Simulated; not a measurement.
# SiPH₂ (quartet): PBE, BLYP, r2SCAN, B97M-V, PBE0, B3LYP over vertical spin and charge gaps, def2-QZVPP

How well do these functionals follow the top wave-function level for SiPH₂ (quartet) over vertical spin and charge gaps?

Method: def2-QZVPP, all electrons in the functionals; program: unnamed code, Gaussian basis.

The runs, in order: PBE, BLYP, r2SCAN, B97M-V, PBE0, B3LYP, at charge 0, quartet; charge 0, doublet; charge 0, sextet; charge 1, triplet; charge 1, quintet.

### 1 The geometry

The geometry is a PBE0/def2-TZVP stationary point (not a proven minimum).

4 atoms, charge 0, spin multiplicity 4.

Atoms are counted from 1 here; the program's logs count them from 0.

Bond lengths: Si1–P2 2.275 Å, Si1–H3 1.499 Å, P2–H4 1.427 Å. Angles: P2–Si1–H3 115.3°, Si1–P2–H4 96.5°.

No dispersion term is added; B97M-V holds VV10 nonlocal correlation. B3LYP takes the VWN-RPA correlation.

The geometry shown and the zero of energy belong to the point charge 0, quartet. The yardstick, UCCSD(T), and other wave-function levels (R restricted, U unrestricted, valence and pair active spaces) come from earlier runs.

### 2 PBE, charge 0, quartet

Input file in.yaml:

```yaml
crystal:
  periodic: [false, false, false]
  atoms:
    - {symbol: Si, position_ang: [-0.059994, -0.083342, 1.179230]}
    - {symbol: P, position_ang: [0.000332, 0.090462, -1.088224]}
    - {symbol: H, position_ang: [0.995175, 0.691262, 1.910267]}
    - {symbol: H, position_ang: [0.666308, -1.148881, -1.327757]}
basis:
  gaussian: {orbitals: "def2-QZVPP.json"}
magnetization: {spin_polarized: true, initial_magnetization: 3}
hamiltonian: {xc: {name: PBE}}
output: {orbitals: {seedname: orbitals}}
```

Launch:

```bash
$ dft run in.yaml --threads 1 --pin off --events-out ev --progress --plain --max-ram 2393MiB
```

Output, cut to the lines that bear on the results:

```text
Functional definition: PBE
  name "PBE"
  cite "Perdew, Burke & Ernzerhof, Phys. Rev. Lett. 77, 3865 (1996) doi:10.1103/PhysRevLett.77.3865"
  parent pbe
[...]
827 factors; their error is unknown
[...]
mean field -17187.94879510 eV, -631.6454678098 hartree, gradient 7.8e-5 eV, S^2 3.756649; 0 other end points of the search recorded, 0 dependent functions left out
reference -17187.94883763 eV, -631.6454693727 hartree; 17, 14 occupied and 183, 186 virtual orbitals, 827 factors
Total energy: -17187.94883763 eV, -631.6454693727 hartree
```

Run time: 4.6 s. Hardware: 1 thread of Intel Xeon Platinum 8259CL at 2.50GHz, shared host.

From the report: ⟨S²⟩ of the determinant 3.757 (pure quartet: 3.75).

### 3 PBE, charge 0, doublet

in.yaml: that of step 2 with these lines changed.

```diff
@@ -9,3 +9,3 @@
   gaussian: {orbitals: "def2-QZVPP.json"}
-magnetization: {spin_polarized: true, initial_magnetization: 3}
+magnetization: {spin_polarized: true, initial_magnetization: 1}
 hamiltonian: {xc: {name: PBE}}
```

The command is unchanged.

Output, cut to the lines that bear on the results:

```text
Functional definition: PBE
  name "PBE"
  cite "Perdew, Burke & Ernzerhof, Phys. Rev. Lett. 77, 3865 (1996) doi:10.1103/PhysRevLett.77.3865"
  parent pbe
[...]
827 factors; their error is unknown
[...]
mean field -17188.88679199 eV, -631.6799385596 hartree, gradient 1.5e-5 eV, S^2 0.810116; 6 other end points of the search recorded, 0 dependent functions left out
reference -17188.88683116 eV, -631.6799399990 hartree; 16, 15 occupied and 184, 185 virtual orbitals, 827 factors
Total energy: -17188.88683116 eV, -631.6799399990 hartree
```

Run time: 13 s. Hardware: 1 thread of Intel Xeon Platinum 8259CL at 2.50GHz, shared host; peak memory 0.44 GiB.

From the report: ⟨S²⟩ of the determinant 0.810 (pure doublet: 0.75).

From charge 0, quartet: -21.6 kcal/mol.

### 4 PBE, charge 0, sextet

in.yaml: that of step 3 with these lines changed.

```diff
@@ -9,3 +9,3 @@
   gaussian: {orbitals: "def2-QZVPP.json"}
-magnetization: {spin_polarized: true, initial_magnetization: 1}
+magnetization: {spin_polarized: true, initial_magnetization: 5}
 hamiltonian: {xc: {name: PBE}}
```

The command is unchanged.

Output, cut to the lines that bear on the results:

```text
Functional definition: PBE
  name "PBE"
  cite "Perdew, Burke & Ernzerhof, Phys. Rev. Lett. 77, 3865 (1996) doi:10.1103/PhysRevLett.77.3865"
  parent pbe
[...]
827 factors; their error is unknown
[...]
mean field -17182.25364150 eV, -631.4361747752 hartree, gradient 1.2e-5 eV, S^2 8.755331; 5 other end points of the search recorded, 0 dependent functions left out
reference -17182.25368269 eV, -631.4361762890 hartree; 18, 13 occupied and 182, 187 virtual orbitals, 827 factors
Total energy: -17182.25368269 eV, -631.4361762890 hartree
```

It took 11 s on 1 thread of Intel Xeon Platinum 8259CL at 2.50GHz, shared host; peak memory 0.44 GiB.

From the report: ⟨S²⟩ of the determinant 8.755 (pure sextet: 8.75).

From charge 0, quartet: +131.3 kcal/mol.

### 5 PBE, charge 1, triplet

in.yaml: that of step 4 with these lines changed.

```diff
@@ -9,3 +9,4 @@
   gaussian: {orbitals: "def2-QZVPP.json"}
-magnetization: {spin_polarized: true, initial_magnetization: 5}
+total_charge: 1
+magnetization: {spin_polarized: true, initial_magnetization: 2}
 hamiltonian: {xc: {name: PBE}}
```

Launched as before.

Output, cut to the lines that bear on the results:

```text
Functional definition: PBE
  name "PBE"
  cite "Perdew, Burke & Ernzerhof, Phys. Rev. Lett. 77, 3865 (1996) doi:10.1103/PhysRevLett.77.3865"
  parent pbe
[...]
827 factors; their error is unknown
[...]
mean field -17180.37064494 eV, -631.3669759279 hartree, gradient 2.3e-5 eV, S^2 2.009131; 1 other end points of the search recorded, 0 dependent functions left out
reference -17180.37068864 eV, -631.3669775341 hartree; 16, 14 occupied and 184, 186 virtual orbitals, 827 factors
Total energy: -17180.37068864 eV, -631.3669775341 hartree
```

It took 6 s on 1 thread of Intel Xeon Platinum 8259CL at 2.50GHz, shared host; peak memory 0.25 GiB.

From the report: ⟨S²⟩ of the determinant 2.009 (pure triplet: 2.00).

From charge 0, quartet: +174.8 kcal/mol.

### 6 PBE, charge 1, quintet

in.yaml: that of step 5 with these lines changed.

```diff
@@ -10,3 +10,3 @@
 total_charge: 1
-magnetization: {spin_polarized: true, initial_magnetization: 2}
+magnetization: {spin_polarized: true, initial_magnetization: 4}
 hamiltonian: {xc: {name: PBE}}
```

Same command.

Output, cut to the lines that bear on the results:

```text
Functional definition: PBE
  name "PBE"
  cite "Perdew, Burke & Ernzerhof, Phys. Rev. Lett. 77, 3865 (1996) doi:10.1103/PhysRevLett.77.3865"
  parent pbe
[...]
827 factors; their error is unknown
[...]
mean field -17177.76922855 eV, -631.2713756392 hartree, gradient 1.4e-5 eV, S^2 6.004913; 0 other end points of the search recorded, 0 dependent functions left out
reference -17177.76927781 eV, -631.2713774492 hartree; 17, 13 occupied and 183, 187 virtual orbitals, 827 factors
Total energy: -17177.76927781 eV, -631.2713774492 hartree
```

Run time: 5.5 s. Hardware: 1 thread of Intel Xeon Platinum 8259CL at 2.50GHz, shared host.

From the report: ⟨S²⟩ of the determinant 6.005 (pure quintet: 6.00).

From charge 0, quartet: +234.7 kcal/mol.

### 7 BLYP, charge 0, quartet

in.yaml: that of step 6 with these lines changed.

```diff
@@ -9,5 +9,3 @@
   gaussian: {orbitals: "def2-QZVPP.json"}
-total_charge: 1
-magnetization: {spin_polarized: true, initial_magnetization: 4}
-hamiltonian: {xc: {name: PBE}}
-output: {orbitals: {seedname: orbitals}}
+magnetization: {spin_polarized: true, initial_magnetization: 3}
+hamiltonian: {xc: {name: BLYP}}
```

Launched as before.

Output, cut to the lines that bear on the results:

```text
Functional definition: BLYP
  name "BLYP"
  cite "Becke, Phys. Rev. A 38, 3098 (1988) doi:10.1103/PhysRevA.38.3098"
  cite "Lee, Yang & Parr, Phys. Rev. B 37, 785 (1988) doi:10.1103/PhysRevB.37.785"
[...]
827 factors; their error is unknown
[...]
mean field -17196.27783771 eV, -631.9515544801 hartree, gradient 2.3e-5 eV, S^2 3.755042; 0 other end points of the search recorded, 0 dependent functions left out
reference -17196.27813712 eV, -631.9515654832 hartree; 17, 14 occupied and 183, 186 virtual orbitals, 827 factors
Total energy: -17196.27813712 eV, -631.9515654832 hartree
```

It took 4.6 s on 1 thread of Intel Xeon Platinum 8259CL at 2.50GHz, shared host.

From the report: ⟨S²⟩ of the determinant 3.755 (pure quartet: 3.75).

### 8 BLYP, charge 0, doublet

in.yaml: that of step 7 with these lines changed.

```diff
@@ -9,3 +9,3 @@
   gaussian: {orbitals: "def2-QZVPP.json"}
-magnetization: {spin_polarized: true, initial_magnetization: 3}
+magnetization: {spin_polarized: true, initial_magnetization: 1}
 hamiltonian: {xc: {name: BLYP}}
```

The command is unchanged.

Output, cut to the lines that bear on the results:

```text
Functional definition: BLYP
  name "BLYP"
  cite "Becke, Phys. Rev. A 38, 3098 (1988) doi:10.1103/PhysRevA.38.3098"
  cite "Lee, Yang & Parr, Phys. Rev. B 37, 785 (1988) doi:10.1103/PhysRevB.37.785"
[...]
827 factors; their error is unknown
[...]
mean field -17197.38956103 eV, -631.9924095584 hartree, gradient 2.6e-5 eV, S^2 0.781049; 6 other end points of the search recorded, 0 dependent functions left out
reference -17197.38985625 eV, -631.9924204077 hartree; 16, 15 occupied and 184, 185 virtual orbitals, 827 factors
Total energy: -17197.38985625 eV, -631.9924204077 hartree
```

It took 13 s on 1 thread of Intel Xeon Platinum 8259CL at 2.50GHz, shared host; peak memory 0.44 GiB.

From the report: ⟨S²⟩ of the determinant 0.781 (pure doublet: 0.75).

From charge 0, quartet: -25.6 kcal/mol.

### 9 BLYP, charge 0, sextet

in.yaml: that of step 8 with these lines changed.

```diff
@@ -9,3 +9,3 @@
   gaussian: {orbitals: "def2-QZVPP.json"}
-magnetization: {spin_polarized: true, initial_magnetization: 1}
+magnetization: {spin_polarized: true, initial_magnetization: 5}
 hamiltonian: {xc: {name: BLYP}}
```

Launched as before.

Output, cut to the lines that bear on the results:

```text
Functional definition: BLYP
  name "BLYP"
  cite "Becke, Phys. Rev. A 38, 3098 (1988) doi:10.1103/PhysRevA.38.3098"
  cite "Lee, Yang & Parr, Phys. Rev. B 37, 785 (1988) doi:10.1103/PhysRevB.37.785"
[...]
827 factors; their error is unknown
[...]
mean field -17190.37579582 eV, -631.7346584413 hartree, gradient 4.9e-6 eV, S^2 8.754050; 5 other end points of the search recorded, 0 dependent functions left out
reference -17190.37608023 eV, -631.7346688931 hartree; 18, 13 occupied and 182, 187 virtual orbitals, 827 factors
Total energy: -17190.37608023 eV, -631.7346688931 hartree
```

Wall time 12 s (1 thread of Intel Xeon Platinum 8259CL at 2.50GHz, shared host); peak memory 0.44 GiB.

From the report: ⟨S²⟩ of the determinant 8.754 (pure sextet: 8.75).

From charge 0, quartet: +136.1 kcal/mol.

### 10 BLYP, charge 1, triplet

in.yaml: that of step 9 with these lines changed.

```diff
@@ -9,3 +9,4 @@
   gaussian: {orbitals: "def2-QZVPP.json"}
-magnetization: {spin_polarized: true, initial_magnetization: 5}
+total_charge: 1
+magnetization: {spin_polarized: true, initial_magnetization: 2}
 hamiltonian: {xc: {name: BLYP}}
```

Launched as before.

Output, cut to the lines that bear on the results:

```text
Functional definition: BLYP
  name "BLYP"
  cite "Becke, Phys. Rev. A 38, 3098 (1988) doi:10.1103/PhysRevA.38.3098"
  cite "Lee, Yang & Parr, Phys. Rev. B 37, 785 (1988) doi:10.1103/PhysRevB.37.785"
[...]
827 factors; their error is unknown
[...]
mean field -17188.98028729 eV, -631.6833744487 hartree, gradient 4.1e-5 eV, S^2 2.007344; 2 other end points of the search recorded, 0 dependent functions left out
reference -17188.98058923 eV, -631.6833855446 hartree; 16, 14 occupied and 184, 186 virtual orbitals, 827 factors
Total energy: -17188.98058923 eV, -631.6833855446 hartree
```

Run time: 8.5 s. Hardware: 1 thread of Intel Xeon Platinum 8259CL at 2.50GHz, shared host; peak memory 0.41 GiB.

From the report: ⟨S²⟩ of the determinant 2.007 (pure triplet: 2.00).

From charge 0, quartet: +168.3 kcal/mol.

### 11 BLYP, charge 1, quintet

in.yaml: that of step 10 with these lines changed.

```diff
@@ -10,3 +10,3 @@
 total_charge: 1
-magnetization: {spin_polarized: true, initial_magnetization: 2}
+magnetization: {spin_polarized: true, initial_magnetization: 4}
 hamiltonian: {xc: {name: BLYP}}
```

Same command.

Output, cut to the lines that bear on the results:

```text
Functional definition: BLYP
  name "BLYP"
  cite "Becke, Phys. Rev. A 38, 3098 (1988) doi:10.1103/PhysRevA.38.3098"
  cite "Lee, Yang & Parr, Phys. Rev. B 37, 785 (1988) doi:10.1103/PhysRevB.37.785"
[...]
827 factors; their error is unknown
[...]
mean field -17186.15838795 eV, -631.5796715606 hartree, gradient 7.4e-6 eV, S^2 6.003916; 0 other end points of the search recorded, 0 dependent functions left out
reference -17186.15869934 eV, -631.5796830038 hartree; 17, 13 occupied and 183, 187 virtual orbitals, 827 factors
Total energy: -17186.15869934 eV, -631.5796830038 hartree
```

Wall time 5.5 s (1 thread of Intel Xeon Platinum 8259CL at 2.50GHz, shared host).

From the report: ⟨S²⟩ of the determinant 6.004 (pure quintet: 6.00).

From charge 0, quartet: +233.4 kcal/mol.

### 12 r2SCAN, charge 0, quartet

in.yaml: that of step 11 with these lines changed.

```diff
@@ -9,4 +9,3 @@
   gaussian: {orbitals: "def2-QZVPP.json"}
-total_charge: 1
-magnetization: {spin_polarized: true, initial_magnetization: 4}
-hamiltonian: {xc: {name: BLYP}}
+magnetization: {spin_polarized: true, initial_magnetization: 3}
+hamiltonian: {xc: {name: r2SCAN}}
```

The command is unchanged.

Output, cut to the lines that bear on the results:

```text
Functional definition: r2SCAN
  name "r2SCAN"
  cite "Furness, Kaplan, Ning, Perdew & Sun, J. Phys. Chem. Lett. 11, 8208 (2020) doi:10.1021/acs.jpclett.0c02405"
  cite "Furness, Kaplan, Ning, Perdew & Sun, J. Phys. Chem. Lett. 11, 9248 (2020) doi:10.1021/acs.jpclett.0c03077"
  parent r2scan
[...]
827 factors; their error is unknown
[...]
mean field -17194.95371456 eV, -631.9028938519 hartree, gradient 4.1e-5 eV, S^2 3.764123; 0 other end points of the search recorded, 0 dependent functions left out
reference -17194.95373212 eV, -631.9028944970 hartree; 17, 14 occupied and 183, 186 virtual orbitals, 827 factors
Total energy: -17194.95373212 eV, -631.9028944970 hartree
```

Run time: 10 s. Hardware: 1 thread of Intel Xeon Platinum 8259CL at 2.50GHz, shared host; peak memory 0.41 GiB.

From the report: ⟨S²⟩ of the determinant 3.764 (pure quartet: 3.75).

### 13 r2SCAN, charge 0, doublet

in.yaml: that of step 12 with these lines changed.

```diff
@@ -9,3 +9,3 @@
   gaussian: {orbitals: "def2-QZVPP.json"}
-magnetization: {spin_polarized: true, initial_magnetization: 3}
+magnetization: {spin_polarized: true, initial_magnetization: 1}
 hamiltonian: {xc: {name: r2SCAN}}
```

Same command.

Output, cut to the lines that bear on the results:

```text
Functional definition: r2SCAN
  name "r2SCAN"
  cite "Furness, Kaplan, Ning, Perdew & Sun, J. Phys. Chem. Lett. 11, 8208 (2020) doi:10.1021/acs.jpclett.0c02405"
  cite "Furness, Kaplan, Ning, Perdew & Sun, J. Phys. Chem. Lett. 11, 9248 (2020) doi:10.1021/acs.jpclett.0c03077"
  parent r2scan
[...]
827 factors; their error is unknown
[...]
mean field -17195.69287334 eV, -631.9300574361 hartree, gradient 2.3e-5 eV, S^2 0.999070; 3 other end points of the search recorded, 0 dependent functions left out
reference -17195.69289012 eV, -631.9300580525 hartree; 16, 15 occupied and 184, 185 virtual orbitals, 827 factors
Total energy: -17195.69289012 eV, -631.9300580525 hartree
```

Run time: 17 s. Hardware: 1 thread of Intel Xeon Platinum 8259CL at 2.50GHz, shared host; peak memory 0.41 GiB.

From the report: ⟨S²⟩ of the determinant 0.999 (pure doublet: 0.75).

From charge 0, quartet: -17.0 kcal/mol.

### 14 r2SCAN, charge 0, sextet

in.yaml: that of step 13 with these lines changed.

```diff
@@ -9,3 +9,3 @@
   gaussian: {orbitals: "def2-QZVPP.json"}
-magnetization: {spin_polarized: true, initial_magnetization: 1}
+magnetization: {spin_polarized: true, initial_magnetization: 5}
 hamiltonian: {xc: {name: r2SCAN}}
```

Same command.

Output, cut to the lines that bear on the results:

```text
Functional definition: r2SCAN
  name "r2SCAN"
  cite "Furness, Kaplan, Ning, Perdew & Sun, J. Phys. Chem. Lett. 11, 8208 (2020) doi:10.1021/acs.jpclett.0c02405"
  cite "Furness, Kaplan, Ning, Perdew & Sun, J. Phys. Chem. Lett. 11, 9248 (2020) doi:10.1021/acs.jpclett.0c03077"
  parent r2scan
[...]
827 factors; their error is unknown
[...]
mean field -17189.22406037 eV, -631.6923329440 hartree, gradient 1.5e-5 eV, S^2 8.760342; 4 other end points of the search recorded, 0 dependent functions left out
reference -17189.22407771 eV, -631.6923335811 hartree; 18, 13 occupied and 182, 187 virtual orbitals, 827 factors
Total energy: -17189.22407771 eV, -631.6923335811 hartree
```

Wall time 18 s (1 thread of Intel Xeon Platinum 8259CL at 2.50GHz, shared host); peak memory 0.44 GiB.

From the report: ⟨S²⟩ of the determinant 8.760 (pure sextet: 8.75).

From charge 0, quartet: +132.1 kcal/mol.

### 15 r2SCAN, charge 1, triplet

in.yaml: that of step 14 with these lines changed.

```diff
@@ -9,3 +9,4 @@
   gaussian: {orbitals: "def2-QZVPP.json"}
-magnetization: {spin_polarized: true, initial_magnetization: 5}
+total_charge: 1
+magnetization: {spin_polarized: true, initial_magnetization: 2}
 hamiltonian: {xc: {name: r2SCAN}}
```

Same command.

Output, cut to the lines that bear on the results:

```text
Functional definition: r2SCAN
  name "r2SCAN"
  cite "Furness, Kaplan, Ning, Perdew & Sun, J. Phys. Chem. Lett. 11, 8208 (2020) doi:10.1021/acs.jpclett.0c02405"
  cite "Furness, Kaplan, Ning, Perdew & Sun, J. Phys. Chem. Lett. 11, 9248 (2020) doi:10.1021/acs.jpclett.0c03077"
  parent r2scan
[...]
827 factors; their error is unknown
[...]
mean field -17187.20830185 eV, -631.6182551847 hartree, gradient 7.4e-5 eV, S^2 2.021322; 3 other end points of the search recorded, 0 dependent functions left out
reference -17187.20831857 eV, -631.6182557993 hartree; 16, 14 occupied and 184, 186 virtual orbitals, 827 factors
Total energy: -17187.20831857 eV, -631.6182557993 hartree
```

Wall time 13 s (1 thread of Intel Xeon Platinum 8259CL at 2.50GHz, shared host); peak memory 0.28 GiB.

From the report: ⟨S²⟩ of the determinant 2.021 (pure triplet: 2.00).

From charge 0, quartet: +178.6 kcal/mol.

### 16 r2SCAN, charge 1, quintet

in.yaml: that of step 15 with these lines changed.

```diff
@@ -10,3 +10,3 @@
 total_charge: 1
-magnetization: {spin_polarized: true, initial_magnetization: 2}
+magnetization: {spin_polarized: true, initial_magnetization: 4}
 hamiltonian: {xc: {name: r2SCAN}}
```

The command is unchanged.

Output, cut to the lines that bear on the results:

```text
Functional definition: r2SCAN
  name "r2SCAN"
  cite "Furness, Kaplan, Ning, Perdew & Sun, J. Phys. Chem. Lett. 11, 8208 (2020) doi:10.1021/acs.jpclett.0c02405"
  cite "Furness, Kaplan, Ning, Perdew & Sun, J. Phys. Chem. Lett. 11, 9248 (2020) doi:10.1021/acs.jpclett.0c03077"
  parent r2scan
[...]
827 factors; their error is unknown
[...]
mean field -17184.79202240 eV, -631.5294585528 hartree, gradient 5.5e-5 eV, S^2 6.009833; 0 other end points of the search recorded, 0 dependent functions left out
reference -17184.79204110 eV, -631.5294592400 hartree; 17, 13 occupied and 183, 187 virtual orbitals, 827 factors
Total energy: -17184.79204110 eV, -631.5294592400 hartree
```

Run time: 9 s. Hardware: 1 thread of Intel Xeon Platinum 8259CL at 2.50GHz, shared host; peak memory 0.28 GiB.

From the report: ⟨S²⟩ of the determinant 6.010 (pure quintet: 6.00).

From charge 0, quartet: +234.3 kcal/mol.

### 17 B97M-V, charge 0, quartet

in.yaml: that of step 16 with these lines changed.

```diff
@@ -9,4 +9,3 @@
   gaussian: {orbitals: "def2-QZVPP.json"}
-total_charge: 1
-magnetization: {spin_polarized: true, initial_magnetization: 4}
-hamiltonian: {xc: {name: r2SCAN}}
+magnetization: {spin_polarized: true, initial_magnetization: 3}
+hamiltonian: {xc: {name: B97M-V}}
```

Launched as before.

Output, cut to the lines that bear on the results:

```text
Functional definition: B97M-V
  name "B97M-V"
  cite "Mardirossian & Head-Gordon, J. Chem. Phys. 142, 074111 (2015) doi:10.1063/1.4907719"
  cite "Becke, J. Chem. Phys. 107, 8554 (1997) doi:10.1063/1.475007"
  cite "Vydrov & Van Voorhis, J. Chem. Phys. 133, 244103 (2010) doi:10.1063/1.3521275"
  # Of w^i u^j: cxij and so on, Table III.
[...]
  gx(w, u) = cx00 + cx01*u + cx02*u^2 + (cx10 + cx11*u)*w
[...]
  gos(w, u) = cos00 + cos01*u + cos03*u^3 + cos10*w + cos32*w^3*u^2
[...]
      + integral(e_c_pw_mod_opposite_spin*gos(b97_w_opposite, b97_u_opposite)) + vv10(b, c)
827 factors; their error is unknown
[...]
mean field -17191.81733164 eV, -631.7876339055 hartree, gradient 5.7e-5 eV, S^2 3.758363; 0 other end points of the search recorded, 0 dependent functions left out
reference -17191.81739252 eV, -631.7876361428 hartree; 17, 14 occupied and 183, 186 virtual orbitals, 827 factors
Total energy: -17191.81739252 eV, -631.7876361428 hartree
```

Run time: 16 s. Hardware: 1 thread of Intel Xeon Platinum 8259CL at 2.50GHz, shared host; peak memory 0.34 GiB.

From the report: ⟨S²⟩ of the determinant 3.758 (pure quartet: 3.75).

### 18 B97M-V, charge 0, doublet

in.yaml: that of step 17 with these lines changed.

```diff
@@ -9,3 +9,3 @@
   gaussian: {orbitals: "def2-QZVPP.json"}
-magnetization: {spin_polarized: true, initial_magnetization: 3}
+magnetization: {spin_polarized: true, initial_magnetization: 1}
 hamiltonian: {xc: {name: B97M-V}}
```

The command is unchanged.

Output, cut to the lines that bear on the results:

```text
Functional definition: B97M-V
  name "B97M-V"
  cite "Mardirossian & Head-Gordon, J. Chem. Phys. 142, 074111 (2015) doi:10.1063/1.4907719"
  cite "Becke, J. Chem. Phys. 107, 8554 (1997) doi:10.1063/1.475007"
  cite "Vydrov & Van Voorhis, J. Chem. Phys. 133, 244103 (2010) doi:10.1063/1.3521275"
  # Of w^i u^j: cxij and so on, Table III.
[...]
  gx(w, u) = cx00 + cx01*u + cx02*u^2 + (cx10 + cx11*u)*w
[...]
  gos(w, u) = cos00 + cos01*u + cos03*u^3 + cos10*w + cos32*w^3*u^2
[...]
      + integral(e_c_pw_mod_opposite_spin*gos(b97_w_opposite, b97_u_opposite)) + vv10(b, c)
827 factors; their error is unknown
[...]
mean field -17192.79476563 eV, -631.8235539421 hartree, gradient 2.6e-5 eV, S^2 0.799278; 4 other end points of the search recorded, 0 dependent functions left out
reference -17192.79482253 eV, -631.8235560332 hartree; 16, 15 occupied and 184, 185 virtual orbitals, 827 factors
Total energy: -17192.79482253 eV, -631.8235560332 hartree
```

Run time: 26 s. Hardware: 1 thread of Intel Xeon Platinum 8259CL at 2.50GHz, shared host; peak memory 0.5 GiB.

From the report: ⟨S²⟩ of the determinant 0.799 (pure doublet: 0.75).

From charge 0, quartet: -22.5 kcal/mol.

(Continued in part 2 of 2.)
